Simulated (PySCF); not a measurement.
**P2 (SMILES P#P): TPSS/def2-TZVPPD**

Aim: the vertical ionisation energy of P2 at TPSS/def2-TZVPPD, from 2 runs. The job is set up through a Python script.

The results are computed with PySCF 2.14.0.

1 further run of the same task is left out (set aside as unsound or not needed).

**What was measured.**

From NIST CCCBDB, for the gas: vertical ionisation energy 10.62 eV.

The results are compared with them further down.

## (1) The system as given

P2: 2 atoms, total charge 0, spin state singlet. As SMILES, `P#P`. The bond length is the measured one.

Bond lengths: P1–P2 1.893 Å.

## (2) A single-point energy at TPSS/def2-TZVPPD

Contents of job.py:

```python
# diphosphorus
from pyscf import gto, dft

system = gto.M(
    atom='''
P      0.000000     0.000000     0.000000
P      0.000000     0.000000     3.578007
''',
    basis='def2-tzvppd',
    unit='bohr',
    max_memory=1860,
    verbose=4,
)

mf = dft.RKS(system)
mf.xc = 'tpss'
mf.conv_tol = 1e-10
mf.grids.level = 5
mf.kernel()
if not mf.converged:
    mf = mf.newton().run(mf.mo_coeff, mf.mo_occ)

e_final = mf.e_tot
print('E(%s) = %.9f' % ('TPSS', e_final))
```

Launch:

```sh
$ OMP_NUM_THREADS=1 python job.py
```

The log of the run:

```text
PySCF version 2.14.0

[INPUT] num. atoms = 2
[INPUT] num. electrons = 30
[INPUT] charge = 0
[INPUT] spin (= nelec alpha-beta = 2S) = 0
[INPUT] symmetry False subgroup None
[INPUT] Mole.unit = bohr
[INPUT] Symbol           X                Y                Z      unit          X                Y                Z       unit  Magmom
[INPUT]  1 P      0.000000000000   0.000000000000   0.000000000000 AA    0.000000000000   0.000000000000   0.000000000000 Bohr   0.0
[INPUT]  2 P      0.000000000000   0.000000000000   1.893399764912 AA    0.000000000000   0.000000000000   3.578007000000 Bohr   0.0

nuclear repulsion = 62.8841698744581
number of shells = 32
number of NR pGTOs = 138
number of NR cGTOs = 96
basis = def2-tzvppd
ecp = {}

******** <class 'pyscf.dft.rks.RKS'> ********
method = RKS
initial guess = minao
damping factor = 0
level_shift factor = 0
DIIS = <class 'pyscf.scf.diis.CDIIS'>
diis_start_cycle = 1
diis_space = 8
diis_damp = 0
SCF conv_tol = 1e-10
SCF conv_tol_grad = None
SCF max_cycles = 50
direct_scf = True
direct_scf_tol = 1e-13
XC library pyscf.dft.libxc version 7.0.0
    S. Lehtola, C. Steigemann, M. J.T. Oliveira, and M. A.L. Marques.,  SoftwareX 7, 1–5 (2018)
XC functionals = tpss
    J. Tao, J. P. Perdew, V. N. Staroverov, and G. E. Scuseria.,  Phys. Rev. Lett. 91, 146401 (2003)
    J. Tao, J. P. Perdew, V. N. Staroverov, and G. E. Scuseria.,  Phys. Rev. Lett. 91, 146401 (2003)
radial grids:
    Treutler-Ahlrichs [JCP 102, 346 (1995); DOI:10.1063/1.469408] (M4) radial grids

becke partition: Becke, JCP 88, 2547 (1988); DOI:10.1063/1.454033
pruning grids: <function nwchem_prune>
grids dens level: 5
symmetrized grids: False
atomic radii adjust function: <function treutler_atomic_radii_adjust>
small_rho_cutoff = 0
Set gradient conv threshold to 1e-05
Initial guess from minao.
tot grids = 87176
init E= -682.857625434236
  HOMO = -0.293288782127081  LUMO = -0.138132571162306  gap/eV = 4.22202
cycle= 1 E= -682.735949182924  delta_E= 0.122  |g|= 0.285  |ddm|= 1.37
  HOMO = -0.229050220313976  LUMO = -0.10582322181765  gap/eV = 3.35318
cycle= 2 E= -682.730346506198  delta_E= 0.0056  |g|= 0.302  |ddm|= 0.44
  HOMO = -0.266861718768128  LUMO = -0.125145747299557  gap/eV = 3.85629
cycle= 3 E= -682.754999210039  delta_E= -0.0247  |g|= 0.0341  |ddm|= 0.258
  HOMO = -0.263523962212764  LUMO = -0.12306229606888  gap/eV = 3.82216
cycle= 4 E= -682.755141405518  delta_E= -0.000142  |g|= 0.00299  |ddm|= 0.0228
  HOMO = -0.263810721325933  LUMO = -0.123247536500695  gap/eV = 3.82492
cycle= 5 E= -682.755143258582  delta_E= -1.85e-06  |g|= 0.000351  |ddm|= 0.00283
  HOMO = -0.263775891518809  LUMO = -0.123195961595073  gap/eV = 3.82537
cycle= 6 E= -682.755143287072  delta_E= -2.85e-08  |g|= 6.12e-05  |ddm|= 0.000534
  HOMO = -0.263793054046838  LUMO = -0.123212340498454  gap/eV = 3.82540
cycle= 7 E= -682.75514328804  delta_E= -9.67e-10  |g|= 5.39e-06  |ddm|= 9.92e-05
  HOMO = -0.263791738416594  LUMO = -0.123211414738779  gap/eV = 3.82539
cycle= 8 E= -682.75514328805  delta_E= -1e-11  |g|= 4.85e-07  |ddm|= 6.83e-06
  HOMO = -0.263791845310367  LUMO = -0.123211445624083  gap/eV = 3.82539
Extra cycle  E= -682.755143288051  delta_E= -1.02e-12  |g|= 5.93e-07  |ddm|= 9.68e-07
converged SCF energy = -682.755143288051
E(TPSS) = -682.755143288
```

Wall time 9.9 s (1 thread of Intel Xeon Platinum 8259CL at 2.50GHz (Skylake/Cascade Lake), shared host); peak memory 0.51 GiB.

## (3) The doublet cation

Contents of run.py:

```python
from pyscf import gto, dft

system = gto.M(
    atom='''
P      0.000000     0.000000     0.000000
P      0.000000     0.000000     3.578007
''',
    basis='def2-tzvppd',
    unit='bohr',
    spin=1,
    max_memory=1860,
    verbose=3,
    charge=1,
)

mf = dft.UKS(system, xc='tpss')
mf.grids.level = 5
mf.conv_tol = 1e-10
mf.kernel()
if not mf.converged:
    mf = mf.newton().run(mf.mo_coeff, mf.mo_occ)

energy = mf.e_tot
print('E(%s) = %.9f' % ('TPSS', energy))
```

Launch:

```sh
$ OMP_NUM_THREADS=1 python run.py
```

The log of the run:

```text
WARN: HOMO -0.293288782127081 >= LUMO -0.293288782127082

WARN: HOMO -0.533415658924633 >= LUMO -0.533415658924606

WARN: HOMO -0.531932667874323 >= LUMO -0.531851587855065

WARN: HOMO -0.519669217125083 >= LUMO -0.519289382111599

converged SCF energy = -682.369631033852  <S^2> = 0.75440855  2S+1 = 2.0044037
E(TPSS) = -682.369631034
```

Run time: 22 s. Hardware: 1 thread of Intel Xeon Platinum 8259CL at 2.50GHz (Skylake/Cascade Lake), shared host; peak memory 0.51 GiB.

## (4) What came out

Level: TPSS/def2-TZVPPD.

| quantity | value |
| --- | --- |
| singlet P2: total energy | -682.75514 Eh |
| singlet P2: dipole moment | 0.00 D |
| singlet P2: HOMO energy | -7.18 eV |
| singlet P2: LUMO energy | -3.35 eV |
| singlet P2: HOMO–LUMO gap | 3.83 eV |
| doublet cation: total energy | -682.36963 Eh |
| doublet cation: HOMO energy (highest over α and β) | -14.30 eV |
| doublet cation: LUMO energy (lowest over α and β) | -13.79 eV |
| doublet cation: ⟨S²⟩ | 0.754 |
| vertical ionisation energy (to the doublet cation) | 10.490 eV |

In words: The vertical ionisation energy comes to 10.49 eV (242 kcal/mol). The negative HOMO energy of the first species, 7.18 eV, lies 3.31 eV below that difference. The measured vertical value is 10.62 eV (NIST CCCBDB): this level is 0.13 eV (1.2 %) too low.
